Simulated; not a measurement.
# CHB (singlet): RKS PBE0, RPA-PBE over a scan of the distance C2–H3, cc-pVDZ

Aim: run CHB (singlet) with these functionals over a scan of the distance C2–H3, and hold them against the top wave-function level at the same points.

Method: cc-pVDZ, all electrons in the functionals, frozen cores in the correlation of double hybrids and RPA; program: unnamed code, Gaussian basis.

Plan: RKS PBE0, RPA-PBE, at 0.860 Å; 0.962 Å; 1.083 Å; 1.203 Å; 1.324 Å; 1.507 Å; 1.764 Å; 1.998 Å; 2.354 Å; 2.969 Å; 3.644 Å.

17 further runs of the same task are left out: 7 that didn't finish, 10 set aside as unsound or not needed.

## (1) The geometry

The geometry derives from a PBE0/def2-TZVP stationary point (not a proven minimum). One bond is set to the value named and the two fragments are kept rigid.

3 atoms, charge 0, spin multiplicity 1.

Atoms are counted from 1 here; the program's logs count them from 0.

Bond lengths: B1–C2 1.383 Å, C2–H3 1.083 Å. Angles: B1–C2–H3 134.1°.

No dispersion term is added.

The geometry shown and the zero of energy belong to the point 1.083 Å. The yardstick, UCCSD(T), and other wave-function levels (R restricted, U unrestricted, valence and pair active spaces) come from earlier runs.

## (2) RKS PBE0, 0.860 Å

in.yaml

```yaml
crystal:
  periodic: [false, false, false]
  atoms:
    - {symbol: B, position_ang: [0.000000, 0.090141, 0.776082]}
    - {symbol: C, position_ang: [0.000000, -0.115236, -0.591537]}
    - {symbol: H, position_ang: [0.000000, 0.406333, -1.275325]}
basis:
  gaussian: {orbitals: cc-pVDZ}
hamiltonian: {xc: {name: PBE0}}
```

Started as:

```sh
$ dft run in.yaml --threads 1 --pin off --events-out ev --progress --plain --max-ram 2393MiB
```

Output:

```text
Functional definition: PBE0
  name "PBE0"
  cite "Adamo & Barone, J. Chem. Phys. 110, 6158 (1999) doi:10.1063/1.478522"
  cite "Perdew, Burke & Ernzerhof, Phys. Rev. Lett. 77, 3865 (1996) doi:10.1103/PhysRevLett.77.3865"
  parent pbe
  parameter a = 0.25
  parameter kappa = 0.804
  parameter beta = 0.06672455060314922
  exchange = (1 - a)*pbe_x(kappa = kappa, mu = beta*pi^2/3) + a*exact_x
  correlation = pbe_c(beta = beta)
308 factors; integrals over basis functions are off by at most 1.0e-3 eV
mean field evaluation 1: about -1704.8551 eV, gradient 6.5e1 eV
mean field evaluation 2: about -1627.2331 eV, gradient 1.5e2 eV
mean field evaluation 4: about -1717.4505 eV, gradient 1.5e1 eV
mean field evaluation 8: about -1718.2278 eV, gradient 1.1e-1 eV
mean field evaluation 16: about -1718.2265 eV, gradient 4.6e-5 eV
mean field -1718.22645734 eV, -63.1436576514 hartree, gradient 3.7e-6 eV, S^2 0.000000; 1 other end points of the search recorded, 0 dependent functions left out
reference -1718.22647465 eV, -63.1436582878 hartree; 6, 6 occupied and 27, 27 virtual orbitals, 308 factors
Total energy: -1718.22647465 eV, -63.1436582878 hartree
```

Run time: 0.24 s. Hardware: 1 thread of Intel Xeon 6975P-C, shared host.

## (3) RKS PBE0, 0.962 Å

in.yaml

```yaml
crystal:
  periodic: [false, false, false]
  atoms:
    - {symbol: B, position_ang: [0.000000, 0.087524, 0.779512]}
    - {symbol: C, position_ang: [0.000000, -0.117853, -0.588107]}
    - {symbol: H, position_ang: [0.000000, 0.465577, -1.352995]}
basis:
  gaussian: {orbitals: cc-pVDZ}
hamiltonian: {xc: {name: PBE0}}
```

Launched as before.

Output:

```text
Functional definition: PBE0
  name "PBE0"
  cite "Adamo & Barone, J. Chem. Phys. 110, 6158 (1999) doi:10.1063/1.478522"
  cite "Perdew, Burke & Ernzerhof, Phys. Rev. Lett. 77, 3865 (1996) doi:10.1103/PhysRevLett.77.3865"
  parent pbe
  parameter a = 0.25
  parameter kappa = 0.804
  parameter beta = 0.06672455060314922
  exchange = (1 - a)*pbe_x(kappa = kappa, mu = beta*pi^2/3) + a*exact_x
  correlation = pbe_c(beta = beta)
308 factors; integrals over basis functions are off by at most 1.1e-3 eV
mean field evaluation 1: about -1707.9109 eV, gradient 6.0e1 eV
mean field evaluation 2: about -1645.8079 eV, gradient 1.4e2 eV
mean field evaluation 4: about -1718.7346 eV, gradient 1.4e1 eV
mean field evaluation 8: about -1719.4187 eV, gradient 9.1e-2 eV
mean field evaluation 16: about -1719.4180 eV, gradient 1.4e-5 eV
mean field -1719.41802329 eV, -63.1874468925 hartree, gradient 1.4e-5 eV, S^2 0.000000; 1 other end points of the search recorded, 0 dependent functions left out
reference -1719.41804081 eV, -63.1874475362 hartree; 6, 6 occupied and 27, 27 virtual orbitals, 308 factors
Total energy: -1719.41804081 eV, -63.1874475362 hartree
```

Run time: 0.3 s. Hardware: 1 thread of Intel Xeon 6975P-C, shared host.

## (4) RKS PBE0, 1.083 Å

in.yaml

```yaml
crystal:
  periodic: [false, false, false]
  atoms:
    - {symbol: B, position_ang: [0.000000, 0.084416, 0.783587]}
    - {symbol: C, position_ang: [0.000000, -0.120961, -0.584032]}
    - {symbol: H, position_ang: [0.000000, 0.535945, -1.445249]}
basis:
  gaussian: {orbitals: cc-pVDZ}
hamiltonian: {xc: {name: PBE0}}
```

Same command.

Output:

```text
Functional definition: PBE0
  name "PBE0"
  cite "Adamo & Barone, J. Chem. Phys. 110, 6158 (1999) doi:10.1063/1.478522"
  cite "Perdew, Burke & Ernzerhof, Phys. Rev. Lett. 77, 3865 (1996) doi:10.1103/PhysRevLett.77.3865"
  parent pbe
  parameter a = 0.25
  parameter kappa = 0.804
  parameter beta = 0.06672455060314922
  exchange = (1 - a)*pbe_x(kappa = kappa, mu = beta*pi^2/3) + a*exact_x
  correlation = pbe_c(beta = beta)
310 factors; integrals over basis functions are off by at most 1.1e-3 eV
mean field evaluation 1: about -1709.9227 eV, gradient 5.6e1 eV
mean field evaluation 2: about -1662.1160 eV, gradient 1.2e2 eV
mean field evaluation 4: about -1719.1393 eV, gradient 1.4e1 eV
mean field evaluation 8: about -1719.8245 eV, gradient 2.5e-1 eV
mean field evaluation 16: about -1719.8235 eV, gradient 2.2e-5 eV
mean field -1719.82354812 eV, -63.2023496552 hartree, gradient 2.2e-5 eV, S^2 0.000000; 1 other end points of the search recorded, 0 dependent functions left out
reference -1719.82356581 eV, -63.2023503051 hartree; 6, 6 occupied and 27, 27 virtual orbitals, 310 factors
Total energy: -1719.82356581 eV, -63.2023503051 hartree
```

Wall time 0.24 s (1 thread of Intel Xeon 6975P-C, shared host).

## (5) RKS PBE0, 1.203 Å

in.yaml

```yaml
crystal:
  periodic: [false, false, false]
  atoms:
    - {symbol: B, position_ang: [0.000000, 0.081342, 0.787618]}
    - {symbol: C, position_ang: [0.000000, -0.124035, -0.580001]}
    - {symbol: H, position_ang: [0.000000, 0.605555, -1.536509]}
basis:
  gaussian: {orbitals: cc-pVDZ}
hamiltonian: {xc: {name: PBE0}}
```

Launched as before.

Output:

```text
Functional definition: PBE0
  name "PBE0"
  cite "Adamo & Barone, J. Chem. Phys. 110, 6158 (1999) doi:10.1063/1.478522"
  cite "Perdew, Burke & Ernzerhof, Phys. Rev. Lett. 77, 3865 (1996) doi:10.1103/PhysRevLett.77.3865"
  parent pbe
  parameter a = 0.25
  parameter kappa = 0.804
  parameter beta = 0.06672455060314922
  exchange = (1 - a)*pbe_x(kappa = kappa, mu = beta*pi^2/3) + a*exact_x
  correlation = pbe_c(beta = beta)
310 factors; integrals over basis functions are off by at most 1.2e-3 eV
mean field evaluation 1: about -1710.8198 eV, gradient 5.3e1 eV
mean field evaluation 2: about -1672.1291 eV, gradient 1.1e2 eV
mean field evaluation 4: about -1718.9260 eV, gradient 1.5e1 eV
mean field evaluation 8: about -1719.6468 eV, gradient 2.3e-1 eV
mean field evaluation 16: about -1718.7840 eV, gradient 1.1e1 eV
mean field -1719.64630118 eV, -63.1958359503 hartree, gradient 1.3e-5 eV, S^2 0.000000; 1 other end points of the search recorded, 0 dependent functions left out
reference -1719.64631897 eV, -63.1958366039 hartree; 6, 6 occupied and 27, 27 virtual orbitals, 310 factors
Total energy: -1719.64631897 eV, -63.1958366039 hartree
```

Wall time 0.21 s (1 thread of Intel Xeon 6975P-C, shared host).

From 1.083 Å: +0.177 eV.

## (6) RKS PBE0, 1.324 Å

in.yaml

```yaml
crystal:
  periodic: [false, false, false]
  atoms:
    - {symbol: B, position_ang: [0.000000, 0.078238, 0.791687]}
    - {symbol: C, position_ang: [0.000000, -0.127139, -0.575932]}
    - {symbol: H, position_ang: [0.000000, 0.675835, -1.628647]}
basis:
  gaussian: {orbitals: cc-pVDZ}
hamiltonian: {xc: {name: PBE0}}
```

Same command.

Output:

```text
Functional definition: PBE0
  name "PBE0"
  cite "Adamo & Barone, J. Chem. Phys. 110, 6158 (1999) doi:10.1063/1.478522"
  cite "Perdew, Burke & Ernzerhof, Phys. Rev. Lett. 77, 3865 (1996) doi:10.1103/PhysRevLett.77.3865"
  parent pbe
  parameter a = 0.25
  parameter kappa = 0.804
  parameter beta = 0.06672455060314922
  exchange = (1 - a)*pbe_x(kappa = kappa, mu = beta*pi^2/3) + a*exact_x
  correlation = pbe_c(beta = beta)
310 factors; integrals over basis functions are off by at most 1.4e-3 eV
mean field evaluation 1: about -1711.0350 eV, gradient 5.1e1 eV
mean field evaluation 2: about -1677.8567 eV, gradient 1.0e2 eV
mean field evaluation 4: about -1718.4467 eV, gradient 1.5e1 eV
mean field evaluation 8: about -1719.1822 eV, gradient 2.1e-1 eV
mean field evaluation 16: about -1718.3326 eV, gradient 1.1e1 eV
mean field -1719.18188953 eV, -63.1787691368 hartree, gradient 3.3e-5 eV, S^2 0.000000; 1 other end points of the search recorded, 0 dependent functions left out
reference -1719.18190718 eV, -63.1787697856 hartree; 6, 6 occupied and 27, 27 virtual orbitals, 310 factors
Total energy: -1719.18190718 eV, -63.1787697856 hartree
```

Wall time 0.36 s (1 thread of Intel Xeon 6975P-C, shared host).

From 1.083 Å: +0.642 eV.

## (7) RKS PBE0, 1.507 Å

in.yaml

```yaml
crystal:
  periodic: [false, false, false]
  atoms:
    - {symbol: B, position_ang: [0.000000, 0.073543, 0.797841]}
    - {symbol: C, position_ang: [0.000000, -0.131834, -0.569778]}
    - {symbol: H, position_ang: [0.000000, 0.782125, -1.767996]}
basis:
  gaussian: {orbitals: cc-pVDZ}
hamiltonian: {xc: {name: PBE0}}
```

Same command.

Output:

```text
Functional definition: PBE0
  name "PBE0"
  cite "Adamo & Barone, J. Chem. Phys. 110, 6158 (1999) doi:10.1063/1.478522"
  cite "Perdew, Burke & Ernzerhof, Phys. Rev. Lett. 77, 3865 (1996) doi:10.1103/PhysRevLett.77.3865"
  parent pbe
  parameter a = 0.25
  parameter kappa = 0.804
  parameter beta = 0.06672455060314922
  exchange = (1 - a)*pbe_x(kappa = kappa, mu = beta*pi^2/3) + a*exact_x
  correlation = pbe_c(beta = beta)
310 factors; integrals over basis functions are off by at most 1.3e-3 eV
mean field evaluation 1: about -1710.5629 eV, gradient 5.0e1 eV
mean field evaluation 2: about -1681.5324 eV, gradient 9.2e1 eV
mean field evaluation 4: about -1717.5454 eV, gradient 1.4e1 eV
mean field evaluation 8: about -1718.2751 eV, gradient 1.8e-1 eV
mean field evaluation 16: about -1718.2747 eV, gradient 2.4e-5 eV
mean field -1718.27473327 eV, -63.1454317591 hartree, gradient 2.4e-5 eV, S^2 0.000000; 1 other end points of the search recorded, 0 dependent functions left out
reference -1718.27475059 eV, -63.1454323957 hartree; 6, 6 occupied and 27, 27 virtual orbitals, 310 factors
Total energy: -1718.27475059 eV, -63.1454323957 hartree
```

Wall time 0.21 s (1 thread of Intel Xeon 6975P-C, shared host).

From 1.083 Å: +1.549 eV.

## (8) RKS PBE0, 1.764 Å

in.yaml

```yaml
crystal:
  periodic: [false, false, false]
  atoms:
    - {symbol: B, position_ang: [0.000000, 0.066951, 0.806485]}
    - {symbol: C, position_ang: [0.000000, -0.138426, -0.561134]}
    - {symbol: H, position_ang: [0.000000, 0.931397, -1.963694]}
basis:
  gaussian: {orbitals: cc-pVDZ}
hamiltonian: {xc: {name: PBE0}}
```

Launched as before.

Output:

```text
Functional definition: PBE0
  name "PBE0"
  cite "Adamo & Barone, J. Chem. Phys. 110, 6158 (1999) doi:10.1063/1.478522"
  cite "Perdew, Burke & Ernzerhof, Phys. Rev. Lett. 77, 3865 (1996) doi:10.1103/PhysRevLett.77.3865"
  parent pbe
  parameter a = 0.25
  parameter kappa = 0.804
  parameter beta = 0.06672455060314922
  exchange = (1 - a)*pbe_x(kappa = kappa, mu = beta*pi^2/3) + a*exact_x
  correlation = pbe_c(beta = beta)
311 factors; integrals over basis functions are off by at most 1.3e-3 eV
mean field evaluation 1: about -1708.9738 eV, gradient 5.0e1 eV
mean field evaluation 2: about -1680.4114 eV, gradient 8.8e1 eV
mean field evaluation 4: about -1715.9962 eV, gradient 1.5e1 eV
mean field evaluation 8: about -1716.9900 eV, gradient 8.3e-2 eV
mean field evaluation 16: about -1716.9897 eV, gradient 2.0e-5 eV
mean field -1716.98968776 eV, -63.0982072078 hartree, gradient 2.0e-5 eV, S^2 0.000000; 1 other end points of the search recorded, 0 dependent functions left out
reference -1716.98970548 eV, -63.0982078589 hartree; 6, 6 occupied and 27, 27 virtual orbitals, 311 factors
Total energy: -1716.98970548 eV, -63.0982078589 hartree
```

It took 0.21 s on 1 thread of Intel Xeon 6975P-C, shared host.

From 1.083 Å: +2.834 eV.

## (9) RKS PBE0, 1.998 Å

in.yaml

```yaml
crystal:
  periodic: [false, false, false]
  atoms:
    - {symbol: B, position_ang: [0.000000, 0.060948, 0.814354]}
    - {symbol: C, position_ang: [0.000000, -0.144429, -0.553265]}
    - {symbol: H, position_ang: [0.000000, 1.067310, -2.141879]}
basis:
  gaussian: {orbitals: cc-pVDZ}
hamiltonian: {xc: {name: PBE0}}
```

Launched as before.

Output:

```text
Functional definition: PBE0
  name "PBE0"
  cite "Adamo & Barone, J. Chem. Phys. 110, 6158 (1999) doi:10.1063/1.478522"
  cite "Perdew, Burke & Ernzerhof, Phys. Rev. Lett. 77, 3865 (1996) doi:10.1103/PhysRevLett.77.3865"
  parent pbe
  parameter a = 0.25
  parameter kappa = 0.804
  parameter beta = 0.06672455060314922
  exchange = (1 - a)*pbe_x(kappa = kappa, mu = beta*pi^2/3) + a*exact_x
  correlation = pbe_c(beta = beta)
310 factors; integrals over basis functions are off by at most 1.3e-3 eV
mean field evaluation 1: about -1706.9952 eV, gradient 5.2e1 eV
mean field evaluation 2: about -1675.9959 eV, gradient 8.7e1 eV
mean field evaluation 4: about -1713.9926 eV, gradient 2.0e1 eV
mean field evaluation 8: about -1715.9920 eV, gradient 3.2e-1 eV
mean field evaluation 16: about -1715.9925 eV, gradient 2.4e-5 eV
mean field -1715.99247216 eV, -63.0615602105 hartree, gradient 2.4e-5 eV, S^2 0.000000; 1 other end points of the search recorded, 0 dependent functions left out
reference -1715.99249112 eV, -63.0615609071 hartree; 6, 6 occupied and 27, 27 virtual orbitals, 310 factors
Total energy: -1715.99249112 eV, -63.0615609071 hartree
```

It took 0.27 s on 1 thread of Intel Xeon 6975P-C, shared host.

From 1.083 Å: +3.831 eV.

## (10) RKS PBE0, 2.354 Å

in.yaml

```yaml
crystal:
  periodic: [false, false, false]
  atoms:
    - {symbol: B, position_ang: [0.000000, 0.051816, 0.826327]}
    - {symbol: C, position_ang: [0.000000, -0.153561, -0.541292]}
    - {symbol: H, position_ang: [0.000000, 1.274083, -2.412962]}
basis:
  gaussian: {orbitals: cc-pVDZ}
hamiltonian: {xc: {name: PBE0}}
```

Launched as before.

Output:

```text
Functional definition: PBE0
  name "PBE0"
  cite "Adamo & Barone, J. Chem. Phys. 110, 6158 (1999) doi:10.1063/1.478522"
  cite "Perdew, Burke & Ernzerhof, Phys. Rev. Lett. 77, 3865 (1996) doi:10.1103/PhysRevLett.77.3865"
  parent pbe
  parameter a = 0.25
  parameter kappa = 0.804
  parameter beta = 0.06672455060314922
  exchange = (1 - a)*pbe_x(kappa = kappa, mu = beta*pi^2/3) + a*exact_x
  correlation = pbe_c(beta = beta)
310 factors; integrals over basis functions are off by at most 7.3e-4 eV
mean field evaluation 1: about -1703.6949 eV, gradient 5.5e1 eV
mean field evaluation 2: about -1669.8243 eV, gradient 8.6e1 eV
mean field evaluation 4: about -1709.3584 eV, gradient 3.0e1 eV
mean field evaluation 8: about -1714.8613 eV, gradient 5.2e-1 eV
mean field evaluation 16: about -1714.8625 eV, gradient 2.6e-5 eV
mean field -1714.86249017 eV, -63.0200341383 hartree, gradient 2.6e-5 eV, S^2 0.000000; 1 other end points of the search recorded, 0 dependent functions left out
reference -1714.86251111 eV, -63.0200349076 hartree; 6, 6 occupied and 27, 27 virtual orbitals, 310 factors
Total energy: -1714.86251111 eV, -63.0200349076 hartree
```

Run time: 0.24 s. Hardware: 1 thread of Intel Xeon 6975P-C, shared host.

From 1.083 Å: +4.961 eV.

## (11) RKS PBE0, 2.969 Å

in.yaml

```yaml
crystal:
  periodic: [false, false, false]
  atoms:
    - {symbol: B, position_ang: [0.000000, 0.036039, 0.847010]}
    - {symbol: C, position_ang: [0.000000, -0.169338, -0.520609]}
    - {symbol: H, position_ang: [0.000000, 1.631289, -2.881267]}
basis:
  gaussian: {orbitals: cc-pVDZ}
hamiltonian: {xc: {name: PBE0}}
```

The command is unchanged.

Output:

```text
Functional definition: PBE0
  name "PBE0"
  cite "Adamo & Barone, J. Chem. Phys. 110, 6158 (1999) doi:10.1063/1.478522"
  cite "Perdew, Burke & Ernzerhof, Phys. Rev. Lett. 77, 3865 (1996) doi:10.1103/PhysRevLett.77.3865"
  parent pbe
  parameter a = 0.25
  parameter kappa = 0.804
  parameter beta = 0.06672455060314922
  exchange = (1 - a)*pbe_x(kappa = kappa, mu = beta*pi^2/3) + a*exact_x
  correlation = pbe_c(beta = beta)
312 factors; integrals over basis functions are off by at most 7.3e-4 eV
mean field evaluation 1: about -1699.7003 eV, gradient 5.7e1 eV
mean field evaluation 2: about -1663.7878 eV, gradient 8.7e1 eV
mean field evaluation 4: about -1705.9768 eV, gradient 3.4e1 eV
mean field evaluation 8: about -1713.3871 eV, gradient 8.5e0 eV
mean field evaluation 16: about -1713.7508 eV, gradient 2.6e-3 eV
mean field -1713.75078305 eV, -62.9791796551 hartree, gradient 1.8e-5 eV, S^2 0.000000; 2 other end points of the search recorded, 0 dependent functions left out
reference -1713.75080636 eV, -62.9791805117 hartree; 6, 6 occupied and 27, 27 virtual orbitals, 312 factors
Total energy: -1713.75080636 eV, -62.9791805117 hartree
```

Wall time 0.36 s (1 thread of Intel Xeon 6975P-C, shared host).

From 1.083 Å: +6.073 eV.

## (12) RKS PBE0, 3.644 Å

in.yaml

```yaml
crystal:
  periodic: [false, false, false]
  atoms:
    - {symbol: B, position_ang: [0.000000, 0.018724, 0.869711]}
    - {symbol: C, position_ang: [0.000000, -0.186653, -0.497908]}
    - {symbol: H, position_ang: [0.000000, 2.023345, -3.395260]}
basis:
  gaussian: {orbitals: cc-pVDZ}
hamiltonian: {xc: {name: PBE0}}
```

The command is unchanged.

Output, cut to the lines that bear on the results:

```text
Functional definition: PBE0
  name "PBE0"
  cite "Adamo & Barone, J. Chem. Phys. 110, 6158 (1999) doi:10.1063/1.478522"
  cite "Perdew, Burke & Ernzerhof, Phys. Rev. Lett. 77, 3865 (1996) doi:10.1103/PhysRevLett.77.3865"
  parent pbe
[...]
311 factors; integrals over basis functions are off by at most 7.3e-4 eV
[...]
mean field -1713.20596793 eV, -62.9591580689 hartree, gradient 1.3e-5 eV, S^2 0.000000; 4 other end points of the search recorded, 0 dependent functions left out
reference -1713.20599330 eV, -62.9591590012 hartree; 6, 6 occupied and 27, 27 virtual orbitals, 311 factors
Total energy: -1713.20599330 eV, -62.9591590012 hartree
```

Run time: 0.39 s. Hardware: 1 thread of Intel Xeon 6975P-C, shared host.

From 1.083 Å: +6.618 eV.

## (13) RPA-PBE, 0.860 Å

in.yaml

```yaml
crystal:
  periodic: [false, false, false]
  atoms:
    - {symbol: B, position_ang: [0.000000, 0.090141, 0.776082]}
    - {symbol: C, position_ang: [0.000000, -0.115236, -0.591537]}
    - {symbol: H, position_ang: [0.000000, 0.406333, -1.275325]}
basis:
  gaussian: {orbitals: cc-pVDZ}
magnetization: {spin_polarized: true, initial_magnetization: 0}
hamiltonian: {xc: {name: PBE}}
correlation: {method: rpa, electrons: outside_noble_gas}
```

The command is unchanged.

Output, cut to the lines that bear on the results:

```text
Functional definition: PBE
  name "PBE"
  cite "Perdew, Burke & Ernzerhof, Phys. Rev. Lett. 77, 3865 (1996) doi:10.1103/PhysRevLett.77.3865"
  parent pbe
[...]
308 factors; integrals over basis functions are off by at most 1.0e-3 eV
[...]
mean field -1718.94873261 eV, -63.1702007779 hartree, gradient 1.2e-6 eV, S^2 1.012120; 13 other end points of the search recorded, 0 dependent functions left out
2 core orbitals not correlated: weight in the atoms' cores, before any rotation towards them, 1.000 or more for the frozen orbitals, at most 0.000 for the correlated occupied ones
reference -1710.78898793 eV, -62.8703356921 hartree; 4, 4 occupied and 27, 27 virtual orbitals, 308 factors
Total energy: -1718.91265421 eV, -63.1688749213 hartree
```

It took 2.8 s on 1 thread of Intel Xeon 6975P-C, shared host.

From the report: ⟨S²⟩ of the determinant 1.012 (pure singlet: 0.00). The determinant is far from a pure spin state, so its energy mixes those of several spin states (harmless only where they are near-degenerate, as at dissociation).

## (14) RPA-PBE, 0.962 Å

in.yaml

```yaml
crystal:
  periodic: [false, false, false]
  atoms:
    - {symbol: B, position_ang: [0.000000, 0.087524, 0.779512]}
    - {symbol: C, position_ang: [0.000000, -0.117853, -0.588107]}
    - {symbol: H, position_ang: [0.000000, 0.465577, -1.352995]}
basis:
  gaussian: {orbitals: cc-pVDZ}
magnetization: {spin_polarized: true, initial_magnetization: 0}
hamiltonian: {xc: {name: PBE}}
correlation: {method: rpa, electrons: outside_noble_gas}
```

The command is unchanged.

Output, cut to the lines that bear on the results:

```text
Functional definition: PBE
  name "PBE"
  cite "Perdew, Burke & Ernzerhof, Phys. Rev. Lett. 77, 3865 (1996) doi:10.1103/PhysRevLett.77.3865"
  parent pbe
[...]
308 factors; integrals over basis functions are off by at most 1.1e-3 eV
[...]
mean field -1720.14843462 eV, -63.2142890138 hartree, gradient 1.1e-6 eV, S^2 1.011766; 15 other end points of the search recorded, 0 dependent functions left out
2 core orbitals not correlated: weight in the atoms' cores, before any rotation towards them, 1.000 or more for the frozen orbitals, at most 0.000 for the correlated occupied ones
reference -1711.93532552 eV, -62.9124628213 hartree; 4, 4 occupied and 27, 27 virtual orbitals, 308 factors
Total energy: -1720.15313290 eV, -63.2144616724 hartree
```

Run time: 3 s. Hardware: 1 thread of Intel Xeon 6975P-C, shared host.

From the report: ⟨S²⟩ of the determinant 1.012 (pure singlet: 0.00). The determinant is far from a pure spin state, so its energy mixes those of several spin states (harmless only where they are near-degenerate, as at dissociation).

[end of part 1 of 2]
